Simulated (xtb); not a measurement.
xtb input (GFN2-xTB):

```bash
xtb mol.xyz --gfn 2 --sp --chrg 0 --uhf 2
```
mol.xyz:
```
2

P     -0.00000000    -0.00000000    -0.94474959
P      0.00000000     0.00000000     0.94474959
```

Output:

```
-----------------------------------------------------------
     |                   =====================                   |
     |                           x T B                           |
     |                   =====================                   |
     |                         S. Grimme                         |
     |          Mulliken Center for Theoretical Chemistry        |
     |                    University of Bonn                     |
      -----------------------------------------------------------

   xtb is free software: you can redistribute it and/or modify it under
   the terms of the GNU Lesser General Public License as published by
   the Free Software Foundation, either version 3 of the License, or
   (at your option) any later version.

   xtb is distributed in the hope that it will be useful,
   but WITHOUT ANY WARRANTY; without even the implied warranty of
   MERCHANTABILITY or FITNESS FOR A PARTICULAR PURPOSE.  See the
   GNU Lesser General Public License for more details.

   Cite this work as:
   * C. Bannwarth, E. Caldeweyher, S. Ehlert, A. Hansen, P. Pracht,
     J. Seibert, S. Spicher, S. Grimme, WIREs Comput. Mol. Sci., 2020, 11,
     e01493. DOI: 10.1002/wcms.1493

   for GFN2-xTB:
   * C. Bannwarth, S. Ehlert and S. Grimme., J. Chem. Theory Comput., 2019,
     15, 1652-1671. DOI: 10.1021/acs.jctc.8b01176
   for GFN1-xTB:
   * S. Grimme, C. Bannwarth, P. Shushkov, J. Chem. Theory Comput., 2017,
     13, 1989-2009. DOI: 10.1021/acs.jctc.7b00118
   for GFN0-xTB:
   * P. Pracht, E. Caldeweyher, S. Ehlert, S. Grimme, ChemRxiv, 2019, preprint.
     DOI: 10.26434/chemrxiv.8326202.v1
   for GFN-FF:
   * S. Spicher and S. Grimme, Angew. Chem. Int. Ed., 2020, 59, 15665-15673.
     DOI: 10.1002/anie.202004239

   for ALPB and GBSA implicit solvation:
   * S. Ehlert, M. Stahn, S. Spicher, S. Grimme, J. Chem. Theory Comput.,
     2021, 17, 4250-4261. DOI: 10.1021/acs.jctc.1c00471

   for ddCOSMO and CPCM-X implicit solvation:
   * M. Stahn, S. Ehlert, S. Grimme, J. Phys. Chem. A,
     2023, XX, XXXX-XXXX. DOI: 10.1021/acs.jpca.3c04382

   for DFT-D4:
   * E. Caldeweyher, C. Bannwarth and S. Grimme, J. Chem. Phys., 2017,
     147, 034112. DOI: 10.1063/1.4993215
   * E. Caldeweyher, S. Ehlert, A. Hansen, H. Neugebauer, S. Spicher,
     C. Bannwarth and S. Grimme, J. Chem. Phys., 2019, 150, 154122.
     DOI: 10.1063/1.5090222
   * E. Caldeweyher, J.-M. Mewes, S. Ehlert and S. Grimme, Phys. Chem. Chem. Phys.
     2020, 22, 8499-8512. DOI: 10.1039/D0CP00502A

   for sTDA-xTB:
   * S. Grimme and C. Bannwarth, J. Chem. Phys., 2016, 145, 054103.
     DOI: 10.1063/1.4959605

   in the mass-spec context:
   * V. Asgeirsson, C. Bauer and S. Grimme, Chem. Sci., 2017, 8, 4879.
     DOI: 10.1039/c7sc00601b
   * J. Koopman and S. Grimme, ACS Omega 2019, 4, 12, 15120-15133.
     DOI: 10.1021/acsomega.9b02011

   for metadynamics refer to:
   * S. Grimme, J. Chem. Theory Comput., 2019, 155, 2847-2862
     DOI: 10.1021/acs.jctc.9b00143

   for SPH calculations refer to:
   * S. Spicher and S. Grimme, J. Chem. Theory Comput., 2021, 17, 1701-1714
     DOI: 10.1021/acs.jctc.0c01306

   for ONIOM refer to:
   * C. Plett, A. Katbashev, S. Ehlert, S. Grimme, M. Bursch,
     Phys. Chem. Chem. Phys., 2023, 25, 17860-17868. DOI: 10.1039/D3CP02178E

   for DIPRO refer to:
   * J. Kohn, N. Gildemeister, S. Grimme, D. Fazzi, A. Hansen,
     J. Chem. Phys., 2023, just accepted.

   for PTB refer to:
   * S. Grimme, M. Mueller, A. Hansen, J. Chem. Phys., 2023, 158, 124111.
     DOI: 10.1063/5.0137838

   with help from (in alphabetical order)
   P. Atkinson, C. Bannwarth, F. Bohle, G. Brandenburg, E. Caldeweyher
   M. Checinski, S. Dohm, S. Ehlert, S. Ehrlich, I. Gerasimov, C. Hölzer
   A. Katbashev, J. Kohn, J. Koopman, C. Lavigne, S. Lehtola, F. März, M. Müller,
   F. Musil, H. Neugebauer, J. Pisarek, C. Plett, P. Pracht, F. Pultar,
   J. Seibert, P. Shushkov, S. Spicher, M. Stahn, M. Steiner, T. Strunk,
   J. Stückrath, T. Rose, and J. Unsleber

   ID    Z sym.   atoms
    1   15 P      1, 2

           -------------------------------------------------
          |                Calculation Setup                |
           -------------------------------------------------

           -------------------------------------------------
          |                 G F N 2 - x T B                 |
           -------------------------------------------------

        Reference                      10.1021/acs.jctc.8b01176
      * Hamiltonian:
        H0-scaling (s, p, d)           1.850000    2.230000    2.230000
        zeta-weighting                 0.500000
      * Dispersion:
        s8                             2.700000
        a1                             0.520000
        a2                             5.000000
        s9                             5.000000
      * Repulsion:
        kExp                           1.500000    1.000000
        rExp                           1.000000
      * Coulomb:
        alpha                          2.000000
        third order                    shell-resolved
        anisotropic                    true
        a3                             3.000000
        a5                             4.000000
        cn-shift                       1.200000
        cn-exp                         4.000000
        max-rad                        5.000000

          ...................................................
          :                      SETUP                      :
          :.................................................:
          :  # basis functions                  20          :
          :  # atomic orbitals                  18          :
          :  # shells                            6          :
          :  # electrons                        10          :
          :  max. iterations                   250          :
          :  Hamiltonian                  GFN2-xTB          :
          :  restarted?                      false          :
          :  GBSA solvation                  false          :
          :  PC potential                    false          :
          :  electronic temp.          300.0000000     K    :
          :  accuracy                    1.0000000          :
          :  -> integral cutoff          0.2500000E+02      :
          :  -> integral neglect         0.1000000E-07      :
          :  -> SCF convergence          0.1000000E-05 Eh   :
          :  -> wf. convergence          0.1000000E-03 e    :
          :  Broyden damping             0.4000000          :
          :  net charge                          0          :
          :  unpaired electrons                  2          :
          ...................................................

 iter      E             dE          RMSdq      gap      omega  full diag
   1     -4.9540212 -0.495402E+01  0.183E+01    0.00       0.0  T
   2     -4.9559994 -0.197814E-02  0.112E+01    0.00       1.0  T
   3     -4.9561243 -0.124879E-03  0.120E+00    0.00       1.0  T
   4     -4.9561292 -0.489164E-05  0.243E-01    0.00       1.0  T
   5     -4.9561293 -0.129586E-06  0.669E-02    0.00       1.1  T
   6     -4.9561294 -0.103569E-06  0.530E-03    0.00      13.3  T
   7     -4.9561294 -0.620516E-09  0.460E-04    0.00     153.6  T
   8     -4.9561294 -0.602629E-11  0.189E-06    0.00   37437.6  T

   *** convergence criteria satisfied after 8 iterations ***

         #    Occupation            Energy/Eh            Energy/eV
      -------------------------------------------------------------
         1        2.0000           -0.6811681             -18.5355
         2        2.0000           -0.5858756             -15.9425
         3        1.9987           -0.4076754             -11.0934
         4        1.5006           -0.4013533             -10.9214
         5        1.5006           -0.4013533             -10.9214
         6        0.5000           -0.2977948              -8.1034 (HOMO)
         7        0.5000           -0.2977948              -8.1034 (LUMO)
         8                         -0.1195249              -3.2524
         9                         -0.0296017              -0.8055
        10                         -0.0296017              -0.8055
        11                          0.0290090               0.7894
       ...                                ...                  ...
        18                          1.5495166              42.1645
      -------------------------------------------------------------
                  HL-Gap            0.0000000 Eh            0.0000 eV
             Fermi-level           -0.3495728 Eh           -9.5124 eV

 transition dipole moment (au) for excitation:           5           6
     X       Y       Z
  -0.0000   0.0000  -1.7936  total (au/Debye):    1.794   4.559
 dE (eV)             :    2.818
 oscillator strength :  0.31408E+00

 SCC (total)                   0 d,  0 h,  0 min,  0.011 sec
 SCC setup                      ...        0 min,  0.002 sec ( 15.718%)
 Dispersion                     ...        0 min,  0.000 sec (  0.295%)
 classical contributions        ...        0 min,  0.001 sec (  7.743%)
 integral evaluation            ...        0 min,  0.002 sec ( 15.576%)
 iterations                     ...        0 min,  0.005 sec ( 42.254%)
 molecular gradient             ...        0 min,  0.001 sec ( 10.156%)
 printout                       ...        0 min,  0.001 sec (  7.965%)

         :::::::::::::::::::::::::::::::::::::::::::::::::::::
         ::                     SUMMARY                     ::
         :::::::::::::::::::::::::::::::::::::::::::::::::::::
         :: total energy              -4.907690545415 Eh    ::
         :: gradient norm              0.181041105917 Eh/a0 ::
         :: HOMO-LUMO gap              0.000000000000 eV    ::
         ::.................................................::
         :: SCC energy                -4.956129389828 Eh    ::
         :: -> isotropic ES            0.000495252880 Eh    ::
         :: -> anisotropic ES          0.000429925560 Eh    ::
         :: -> anisotropic XC          0.002214362974 Eh    ::
         :: -> dispersion             -0.001111815623 Eh    ::
         :: repulsion energy           0.048438844412 Eh    ::
         :: add. restraining           0.000000000000 Eh    ::
         :: total charge               0.000000000000 e     ::
         :::::::::::::::::::::::::::::::::::::::::::::::::::::

           -------------------------------------------------
          |                Property Printout                |
           -------------------------------------------------

    * Orbital Energies and Occupations

         #    Occupation            Energy/Eh            Energy/eV
      -------------------------------------------------------------
         1        2.0000           -0.6811681             -18.5355
         2        2.0000           -0.5858756             -15.9425
         3        1.9987           -0.4076754             -11.0934
         4        1.5006           -0.4013533             -10.9214
         5        1.5006           -0.4013533             -10.9214
         6        0.5000           -0.2977948              -8.1034 (HOMO)
         7        0.5000           -0.2977948              -8.1034 (LUMO)
         8                         -0.1195249              -3.2524
         9                         -0.0296017              -0.8055
        10                         -0.0296017              -0.8055
        11                          0.0290090               0.7894
        12                          0.0290090               0.7894
        13                          0.0364155               0.9909
        14                          0.0364155               0.9909
        15                          0.1117548               3.0410
        16                          0.2708561               7.3704
        17                          0.2708561               7.3704
Note: The following floating-point exceptions are signalling: IEEE_DENORMAL
normal termination of xtb
        18                          1.5495166              42.1645
      -------------------------------------------------------------
                  HL-Gap            0.0000000 Eh            0.0000 eV
             Fermi-level           -0.3495728 Eh           -9.5124 eV

     #   Z          covCN         q      C6AA      α(0)
     1  15 P        0.981     0.000   187.059    25.419
     2  15 P        0.981     0.000   187.059    25.419

 Mol. C6AA /au·bohr⁶  :        748.234276
 Mol. C8AA /au·bohr⁸  :      41451.980390
 Mol. α(0) /au        :         50.838452

Wiberg/Mayer (AO) data.
largest (>0.10) Wiberg bond orders for each atom

 ---------------------------------------------------------------------------
     #   Z sym  total        # sym  WBO       # sym  WBO       # sym  WBO
 ---------------------------------------------------------------------------
     1  15 P    1.874 --     2 P    1.874
     2  15 P    1.874 --     1 P    1.874
 ---------------------------------------------------------------------------

Topologies differ in total number of bonds
Writing topology from bond orders to xtbtopo.mol

molecular dipole:
                 x           y           z       tot (Debye)
 q only:        0.000       0.000      -0.000
   full:       -0.000      -0.000      -0.000       0.000
molecular quadrupole (traceless):
                xx          xy          yy          xz          yz          zz
 q only:       -0.000       0.000      -0.000       0.000       0.000       0.000
  q+dip:        0.463       0.000       0.463       0.000       0.000      -0.926
   full:        1.785       0.000       1.785       0.000       0.000      -3.571

           -------------------------------------------------
          | TOTAL ENERGY               -4.907690545415 Eh   |
          | GRADIENT NORM               0.181041105917 Eh/α |
          | HOMO-LUMO GAP               0.000000000000 eV   |
           -------------------------------------------------

------------------------------------------------------------------------
------------------------------------------------------------------------
 total:
 SCF:
```
